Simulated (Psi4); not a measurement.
# ClF (chlorine monofluoride) at revPBE/cc-pVTZ

Aim: the vertical singlet–triplet gap of ClF (chlorine monofluoride) at revPBE/cc-pVTZ, from 2 runs. The job is set up through a Python script.

Program for the calculation: Psi4 1.11.

2 further runs of the same task are left out: 1 that didn't finish, 1 set aside as unsound or not needed.

**Experimental background.**

NIST CCCBDB quotes, for the gas: dipole moment 0.88 D.

How close the calculation comes is told below.

## (1) Starting point

The species is ClF (2 atoms), meant as a singlet with charge 0. SMILES: `FCl`. The coordinates come from a PBE0-D4/def2-TZVP relaxation.

Bond lengths: F1–Cl2 1.620 Å.

## (2) A single-point energy at revPBE/cc-pVTZ

clf.xyz reads:

```xyz
2
ClF
F      0.000000     0.000000     0.031290
Cl     0.000000     0.000000     1.650960
```

job.py reads:

```python
import psi4

psi4.set_memory(1600000000)
psi4.set_num_threads(1)
psi4.core.set_output_file('psi4.out', False)

with open('clf.xyz') as f:
    atoms = ''.join(f.readlines()[2:])
m = psi4.geometry('0 1\n' + atoms + 'symmetry c1\nno_reorient\nno_com')

psi4.set_options({
    'basis': 'cc-pVTZ',
    'puream': True,
    'e_convergence': 1e-09,
    'd_convergence': 1e-08,
    'scf_type': 'pk',
    'dft_radial_points': 99,
    'dft_spherical_points': 590,
})

result, w = psi4.energy("REVPBE", molecule=m, return_wfn=True)
psi4.oeprop(w, "WIBERG_LOWDIN_INDICES", "MULLIKEN_CHARGES", "QUADRUPOLE")
print(f'total energy {result:.8f} hartree = {result * 27.211386:.5f} eV')
```

The run is started by

```sh
$ python job.py
```

psi4.out:

```text
[...]
  Running in c1 symmetry.
[...]
  Nuclear repulsion =   49.988030421326570
[...]
  Multiplicity = 1
[...]
  Nalpha       = 13
  Nbeta        = 13
[...]
    Number of basis functions: 64
[...]
   @RKS iter   1:  -559.87828764425353   -6.81066e-02   4.57380e-03 ADIIS/DIIS
[...]
   @RKS iter   9:  -559.90163004291321   -4.54747e-12   5.40146e-09 DIIS
[...]
    Orbital Energies [Eh]
    ---------------------
    Doubly Occupied:
       1A   -100.790404     2A    -24.320729     3A     -9.257432
       4A     -7.084746     5A     -7.063202     6A     -7.063202
       7A     -1.145630     8A     -0.758886     9A     -0.492073
      10A     -0.422833    11A     -0.422833    12A     -0.279417
      13A     -0.279417
[...]
  @RKS Final Energy:  -559.90163004291321
   => Energetics <=
    Nuclear Repulsion Energy =             49.9880304213265703
    One-Electron Energy =                -873.5503987527822574
    Two-Electron Energy =                 302.1830377356073996
    DFT Exchange-Correlation Energy =     -38.5222994470649027
    Empirical Dispersion Energy =           0.0000000000000000
    VV10 Nonlocal Energy =                  0.0000000000000000
    Total Energy =                       -559.9016300429132116
[...]
 Multipole Moments:
 ------------------------------------------------------------------------------------
     Multipole            Electronic (a.u.)      Nuclear  (a.u.)        Total (a.u.)
 ------------------------------------------------------------------------------------
 L = 1.  Multiply by 2.5417464519 to convert [e a0] to [Debye]
 Dipole X            :         -0.0000000            0.0000000           -0.0000000
 Dipole Y            :         -0.0000000            0.0000000           -0.0000000
 Dipole Z            :        -53.2754356           53.5698239            0.2943884
 Magnitude           :                                                    0.2943884
 L = 2.  Multiply by 1.3450342976 to convert [e a0^2] to [Debye ang]
 Quadrupole XX       :        -12.8809251            0.0000000          -12.8809251
 Quadrupole XY       :          0.0000000            0.0000000            0.0000000
[...]
  Mulliken Charges: (a.u.)
   Center  Symbol    Alpha    Beta     Spin     Total
       1     F     4.58809  4.58809  0.00000 -0.17618
       2    CL     8.41191  8.41191  0.00000  0.17618
   Total alpha = 13.00000, Total beta = 13.00000, Total charge =  0.00000
  Wiberg Bond Indices using Orthogonal Lowdin Orbitals:
[...]
```

On the terminal:

```text
total energy -559.90163004 hartree = -15235.69938 eV
```

It took 7.5 s on 1 thread of AMD EPYC 7R43 (Zen 3), shared host; peak memory 0.62 GiB.

## (3) The triplet: energy and gradient at U-revPBE/cc-pVTZ

clf.xyz is that of step 2.

run.py reads:

```python
import psi4

psi4.set_memory('1600 MB')
psi4.set_num_threads(1)
psi4.set_output_file('psi4.out', False)

with open('clf.xyz') as f:
    atoms = ''.join(f.readlines()[2:])
mol = psi4.geometry('0 3\n' + atoms + 'symmetry c1')

options = {'basis': 'cc-pVTZ', 'reference': 'uks', 'puream': True, 'e_convergence': 1e-09, 'd_convergence': 1e-08, 'scf_type': 'pk', 'dft_radial_points': 99, 'dft_spherical_points': 590, 'maxiter': 100}
psi4.set_options(options)

e, wfn = psi4.gradient('revpbe', return_wfn=True)
psi4.oeprop(wfn, 'QUADRUPOLE', 'LOWDIN_CHARGES', 'DIPOLE', title='REVPBE')
print('gradient / Eh bohr^-1')
print(e.np.round(6))
print(f'energy = {wfn.energy():.10f} Eh')
```

The run is started by

```sh
$ python run.py
```

psi4.out, cut to the lines that bear on the results:

```text
[...]
  Running in c1 symmetry.
[...]
  Nuclear repulsion =   49.988030421326577
[...]
  Multiplicity = 3
[...]
  Nalpha       = 14
  Nbeta        = 12
[...]
    Number of basis functions: 64
[...]
   @UKS iter   1:  -559.74970836805221    6.04727e-02   5.64912e-03 ADIIS/DIIS
[...]
   @UKS iter  11:  -559.78841337825713   -3.41061e-13   6.81261e-09 DIIS
[...]
   @S^2 Observed:                2.003144088E+00
[...]
  @UKS Final Energy:  -559.78841337825713
   => Energetics <=
    Nuclear Repulsion Energy =             49.9880304213265774
    One-Electron Energy =                -873.4922175772840092
    Two-Electron Energy =                 302.2667943616243633
    DFT Exchange-Correlation Energy =     -38.5510205839240570
    Empirical Dispersion Energy =           0.0000000000000000
    VV10 Nonlocal Energy =                  0.0000000000000000
    Total Energy =                       -559.7884133782571325
[...]
  -Total Gradient:
     Atom            X                  Y                   Z
    ------   -----------------  -----------------  -----------------
       1        0.000000000000    -0.000000000000     0.169564718043
       2       -0.000000000000    -0.000000000000    -0.169558927783
[...]
 Multipole Moments:
 ------------------------------------------------------------------------------------
     Multipole            Electronic (a.u.)      Nuclear  (a.u.)        Total (a.u.)
 ------------------------------------------------------------------------------------
 L = 1.  Multiply by 2.5417464519 to convert [e a0] to [Debye]
 Dipole X            :         -0.0000000            0.0000000           -0.0000000
 Dipole Y            :         -0.0000000            0.0000000           -0.0000000
 Dipole Z            :         -0.2389044            0.4680760            0.2291716
 Magnitude           :                                                    0.2291716
 L = 2.  Multiply by 1.3450342976 to convert [e a0^2] to [Debye ang]
 Quadrupole XX       :        -11.8252751            0.0000000          -11.8252751
 Quadrupole XY       :         -0.0194554            0.0000000           -0.0194554
[...]
```

On the terminal:

```text
gradient / Eh bohr^-1
[[ 0.       -0.        0.169565]
 [-0.       -0.       -0.169559]]
energy = -559.7884133783 Eh
```

Wall time 16 s (1 thread of AMD EPYC 7R43 (Zen 3), shared host); peak memory 0.62 GiB.

## (4) Results

Level: revPBE/cc-pVTZ.

```
                                        quantity          value
                           singlet: total energy  -559.90163 Eh
                          singlet: dipole moment         0.75 D
                            singlet: HOMO energy       -7.60 eV
                            singlet: LUMO energy       -4.01 eV
                          singlet: HOMO–LUMO gap        3.59 eV
                           triplet: total energy  -559.78841 Eh
                          triplet: dipole moment         0.58 D
     triplet: HOMO energy (highest over α and β)       -4.46 eV
                                   triplet: ⟨S²⟩          2.003
               triplet: largest force on an atom     8.719 eV/Å
vertical energy of the triplet above the singlet       3.081 eV
```

At this shape the triplet lies 3.08 eV (71 kcal/mol) above the singlet. At revPBE/cc-pVTZ: The measured dipole moment is 0.88 D (NIST CCCBDB); the computed value is 0.13 D (15 %) too low.
